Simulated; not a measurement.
# H₂O₂ (singlet): correlated methods under varied settings, part 2 of 2

Gaussian basis; the settings change from run to run. Earlier steps stand in the parts before.

## (9) CCSDT(Q)/B/STO-3G

in.yaml reads:

```yaml
crystal:
  periodic: [false, false, false]
  atoms:
    - {symbol: O, position_ang: [0.000000, -0.114833, 0.934723]}
    - {symbol: O, position_ang: [0.000000, 0.114833, -0.934723]}
    - {symbol: H, position_ang: [0.000000, 0.851694, 1.008223]}
    - {symbol: H, position_ang: [0.000000, -0.851694, -1.008223]}
basis:
  gaussian: {orbitals: STO-3G}
magnetization: {spin_polarized: true, initial_magnetization: 0}
hamiltonian: {xc: {name: PBE0}}
correlation: {method: ccsdt_q_b, electrons: outside_noble_gas}
accuracy: high
```

Run with:

```console
$ dft run in.yaml --threads 1 --pin off --events-out ev --progress --plain --max-ram 2393MiB
```

The log of the run:

```text
Functional definition: PBE0
  name "PBE0"
  cite "Adamo & Barone, J. Chem. Phys. 110, 6158 (1999) doi:10.1063/1.478522"
  cite "Perdew, Burke & Ernzerhof, Phys. Rev. Lett. 77, 3865 (1996) doi:10.1103/PhysRevLett.77.3865"
  parent pbe
  parameter a = 0.25
  parameter kappa = 0.804
  parameter beta = 0.06672455060314922
  exchange = (1 - a)*pbe_x(kappa = kappa, mu = beta*pi^2/3) + a*exact_x
  correlation = pbe_c(beta = beta)
184 factors; integrals over basis functions are off by at most 4.3e-8 eV
mean field evaluation 1: about -4060.2970 eV, gradient 6.6e0 eV
mean field evaluation 2: about -4060.2856 eV, gradient 6.6e0 eV
mean field evaluation 4: about -4060.6816 eV, gradient 1.1e-1 eV
mean field evaluation 8: about -4060.6812 eV, gradient 3.2e-3 eV
mean field evaluation 16: about -4060.7764 eV, gradient 4.7e-1 eV
mean field evaluation 32: about -4060.8216 eV, gradient 5.2e-8 eV
mean field evaluation 64: about -4060.8216 eV, gradient 5.2e-8 eV
mean field -4060.82156512 eV, -149.2324399945 hartree, gradient 5.2e-8 eV, S^2 0.369940; 7 other end points of the search recorded, 0 dependent functions left out
2 core orbitals not correlated: weight in the atoms' cores, before any rotation towards them, 1.000 or more for the frozen orbitals, at most 0.000 for the correlated occupied ones
reference -4045.79621560 eV, -148.6802685842 hartree; 7, 7 occupied and 3, 3 virtual orbitals, 184 factors
second order -2.07162223 eV of doubles, -0.39990043 eV of singles
cycle   1  -2.89586455 eV  change   -3.8e-1 eV  update   6.1e-2
cycle   2  -3.21168621 eV  change   -3.2e-1 eV  update   3.9e-2
cycle   3  -3.23997354 eV  change   -2.8e-2 eV  update   3.3e-2
cycle   4  -3.52628184 eV  change   -2.9e-1 eV  update   3.1e-2
cycle   5  -3.62881065 eV  change   -1.0e-1 eV  update   2.1e-2
cycle   6  -3.69711496 eV  change   -6.8e-2 eV  update   1.0e-2
cycle   7  -3.71786942 eV  change   -2.1e-2 eV  update   2.9e-3
cycle   8  -3.69994172 eV  change    1.8e-2 eV  update   1.6e-3
cycle   9  -3.71036568 eV  change   -1.0e-2 eV  update   8.2e-4
cycle  10  -3.70473752 eV  change    5.6e-3 eV  update   4.2e-4
cycle  11  -3.70722130 eV  change   -2.5e-3 eV  update   3.4e-4
cycle  12  -3.70751192 eV  change   -2.9e-4 eV  update   2.0e-4
cycle  13  -3.70727256 eV  change    2.4e-4 eV  update   1.6e-4
cycle  14  -3.70733272 eV  change   -6.0e-5 eV  update   1.1e-4
cycle  15  -3.70728858 eV  change    4.4e-5 eV  update   5.6e-5
cycle  16  -3.70725273 eV  change    3.6e-5 eV  update   2.6e-5
cycle  17  -3.70726321 eV  change   -1.0e-5 eV  update   1.3e-5
cycle  18  -3.70726999 eV  change   -6.8e-6 eV  update   7.0e-6
cycle  19  -3.70728171 eV  change   -1.2e-5 eV  update   4.1e-6
cycle  20  -3.70728471 eV  change   -3.0e-6 eV  update   2.5e-6
cycle  21  -3.70728615 eV  change   -1.4e-6 eV  update   1.8e-6
cycle  22  -3.70728682 eV  change   -6.7e-7 eV  update   1.4e-6
cycle  23  -3.70728720 eV  change   -3.8e-7 eV  update   1.0e-6
cycle  24  -3.70728688 eV  change    3.2e-7 eV  update   7.2e-7
cycle  25  -3.70728653 eV  change    3.5e-7 eV  update   4.9e-7
cycle  26  -3.70728670 eV  change   -1.7e-7 eV  update   3.0e-7
cycle  27  -3.70728625 eV  change    4.5e-7 eV  update   1.9e-7
cycle  28  -3.70728557 eV  change    6.9e-7 eV  update   1.4e-7
cycle  29  -3.70728503 eV  change    5.4e-7 eV  update   9.9e-8
cycle  30  -3.70728516 eV  change   -1.3e-7 eV  update   8.2e-8
cycle  31  -3.70728481 eV  change    3.5e-7 eV  update   6.3e-8
cycle  32  -3.70728468 eV  change    1.3e-7 eV  update   5.1e-8
cycle  33  -3.70728465 eV  change    3.0e-8 eV  update   2.8e-8
cycle  34  -3.70728491 eV  change   -2.6e-7 eV  update   8.0e-8
cycle  35  -3.70728479 eV  change    1.2e-7 eV  update   4.5e-8
cycle  36  -3.70728484 eV  change   -4.8e-8 eV  update   2.8e-8
cycle  37  -3.70728479 eV  change    5.7e-8 eV  update   1.9e-8
cycle  38  -3.70728472 eV  change    6.9e-8 eV  update   1.3e-8
cycle  39  -3.70728467 eV  change    4.7e-8 eV  update   8.7e-9
cycle  40  -3.70728468 eV  change   -7.0e-9 eV  update   6.1e-9
cycle  41  -3.70728468 eV  change   -6.6e-9 eV  update   3.6e-9
cycle  42  -3.70728468 eV  change    2.2e-9 eV  update   2.1e-9
cycle  43  -3.70728468 eV  change    3.3e-9 eV  update   1.0e-9
cycle  44  -3.70728468 eV  change    1.0e-9 eV  update  4.5e-10
cycle  45  -3.70728468 eV  change   1.8e-10 eV  update  2.8e-10
perturbative correction -0.01400137 eV, -0.0005145408 hartree
Total energy: -4049.51750165 eV, -148.8170233239 hartree
```

Run time: 3.2 s. Hardware: 1 thread of Arm Neoverse V2, shared host.

From the report: ⟨S²⟩ of the determinant 0.370 (pure singlet: 0.00); correlation -3.7213 eV; T1 0.047; largest double amplitude 0.48. The orbitals are Kohn-Sham ones, so correlation energy and T1 don't compare with those on Hartree-Fock orbitals.

## (10) BCCD on RHF/def2-SVP

in.yaml reads:

```yaml
crystal:
  periodic: [false, false, false]
  atoms:
    - {symbol: O, position_ang: [0.000000, -0.114833, 0.934723]}
    - {symbol: O, position_ang: [0.000000, 0.114833, -0.934723]}
    - {symbol: H, position_ang: [0.000000, 0.851694, 1.008223]}
    - {symbol: H, position_ang: [0.000000, -0.851694, -1.008223]}
basis:
  gaussian: {orbitals: def2-SVP}
magnetization: {spin_polarized: false}
correlation: {method: bccd, electrons: outside_noble_gas}
accuracy: high
output: {forces: true}
```

Same command.

The log of the run:

```text
Functional definition: HF
  name "HF"
  cite "Fock, Z. Phys. 61, 126 (1930) doi:10.1007/BF01340294"
  parent pbe
  exchange = exact_x
  correlation = 0
749 factors; integrals over basis functions are off by at most 3.0e-9 eV
mean field evaluation 1: about -4096.4819 eV, gradient 1.9e1 eV
mean field evaluation 2: about -4096.4838 eV, gradient 1.9e1 eV
mean field evaluation 4: about -4097.2597 eV, gradient 1.6e0 eV
mean field evaluation 8: about -4097.2681 eV, gradient 2.8e-4 eV
mean field evaluation 16: about -4097.2574 eV, gradient 1.6e0 eV
mean field -4097.26807840 eV, -150.5718246532 hartree, gradient 8.5e-9 eV, S^2 0.000000; 0 other end points of the search recorded, 0 dependent functions left out; unrestricted orbitals would lower it
mean field evaluation 32: about -4099.2639 eV, gradient 1.5e-2 eV
unrestricted determinant -4099.26391850 eV, -150.6451704242 hartree, S^2 0.8206
2 core orbitals not correlated: weight in the atoms' cores, before any rotation towards them, 1.000 or more for the frozen orbitals, at most 0.000 for the correlated occupied ones
reference -4097.26807840 eV, -150.5718246532 hartree; 7, 7 occupied and 29, 29 virtual orbitals, 749 factors
second order -11.44633049 eV of doubles, -0.00000000 eV of singles
cycle   1  -11.21632992 eV  change   -4.3e-1 eV  update   8.7e-2
cycle   2  -11.67935068 eV  change   -4.6e-1 eV  update   4.2e-2
cycle   3  -11.81103298 eV  change   -1.3e-1 eV  update   2.1e-2
cycle   4  -11.82541385 eV  change   -1.4e-2 eV  update   6.1e-3
cycle   5  -11.83145930 eV  change   -6.0e-3 eV  update   2.3e-3
cycle   6  -11.83024771 eV  change    1.2e-3 eV  update   1.2e-3
cycle   7  -11.83020878 eV  change    3.9e-5 eV  update   5.8e-4
cycle   8  -11.83000541 eV  change    2.0e-4 eV  update   2.1e-4
cycle   9  -11.83004006 eV  change   -3.5e-5 eV  update   1.1e-4
cycle  10  -11.83013472 eV  change   -9.5e-5 eV  update   6.5e-5
cycle  11  -11.83007922 eV  change    5.6e-5 eV  update   3.3e-5
cycle  12  -11.83010440 eV  change   -2.5e-5 eV  update   1.1e-5
cycle  13  -11.83009800 eV  change    6.4e-6 eV  update   3.5e-6
cycle  14  -11.83009821 eV  change   -2.1e-7 eV  update   1.5e-6
cycle  15  -11.83009983 eV  change   -1.6e-6 eV  update   5.3e-7
cycle  16  -11.83009974 eV  change    8.9e-8 eV  update   1.5e-7
cycle  17  -11.83009942 eV  change    3.2e-7 eV  update   7.6e-8
cycle  18  -11.83009963 eV  change   -2.1e-7 eV  update   5.7e-8
cycle  19  -11.83009970 eV  change   -7.8e-8 eV  update   3.2e-8
cycle  20  -11.83009678 eV  change    2.9e-6 eV  update   3.5e-7
cycle  21  -11.83009724 eV  change   -4.6e-7 eV  update   1.4e-7
cycle  22  -11.83009649 eV  change    7.5e-7 eV  update   1.1e-7
cycle  23  -11.83009621 eV  change    2.9e-7 eV  update   5.3e-8
cycle  24  -11.83009618 eV  change    2.7e-8 eV  update   2.8e-8
cycle  25  -11.83009612 eV  change    5.8e-8 eV  update   2.3e-8
cycle  26  -11.83009599 eV  change    1.3e-7 eV  update   1.2e-8
cycle  27  -11.83009604 eV  change   -4.7e-8 eV  update   7.6e-9
cycle  28  -11.83009604 eV  change    4.4e-9 eV  update   2.9e-9
cycle  29  -11.83009604 eV  change   -1.1e-9 eV  update   1.2e-9
WARN: these amplitudes may be one of several solutions (largest doubles amplitude 0.29, level shift 2.45 eV)
the calculation of the forces begins
Total energy: -4109.09817444 eV, -151.0065726639 hartree
Atom 0 at     0.000000    -0.114833     0.934723 Å, force     0.000000     0.427453    -3.240790 eV/Å
Atom 1 at     0.000000     0.114833    -0.934723 Å, force    -0.000000    -0.427453     3.240790 eV/Å
Atom 2 at     0.000000     0.851694     1.008223 Å, force     0.000000     0.097177     0.147209 eV/Å
Atom 3 at     0.000000    -0.851694    -1.008223 Å, force     0.000000    -0.097177    -0.147209 eV/Å
Dipole moment:     0.000000     0.000000     0.000000 e Å
```

Wall time 2.4 s (1 thread of Arm Neoverse V2, shared host).

From the report: correlation -11.8301 eV; largest double amplitude 0.29. The report flags that the cluster equations may have other roots.

## (11) The runs in one table

 † marks a result that the program doubts.

```csv
level,correlated,functions,energy (eV),time
"NEVPT2(2,5)/cc-pVDZ",valence,38,-4112.5242,0.42 s
BCCD(T) on RHF/cc-pVDZ †,outside noble gas,38,-4113.3771,0.93 s
MP2 on RHF/6-31G* (relativity set),all,34,-4114.1762,0.21 s
CCSD(T) on RHF/def2-mTZVP (beside a point charge) †,all,54,-4116.3050,1.1 s
HF/cc-pVDZ,,38,-4101.0275,0.12 s
BCCD(T) on RHF/STO-3G †,valence,12,-4049.5051,0.21 s
BCCD(T)/6-31++G** (on PBE0 orbitals) †,outside noble gas,50,-4113.2631,3.2 s
CCSDT(Q)/B/STO-3G (on PBE0 orbitals),outside noble gas,12,-4049.5175,3.2 s
BCCD on RHF/def2-SVP †,outside noble gas,38,-4109.0982,2.4 s
```

## (12) Results

The summary covers parts 1 to 2.

| quantity | value |
| --- | --- |
| runs | 9 |
| quickest | HF/cc-pVDZ, 0.12 s |
| slowest | BCCD(T)/6-31++G** (on PBE0 orbitals) †, 3.2 s |

In words: Total energies in different bases, with other cores or another treatment of relativity can't be set against each other. BCCD(T)/6-31++G** (on PBE0 orbitals) † took 27 times as long as HF/cc-pVDZ; the jobs differ in more than the method.
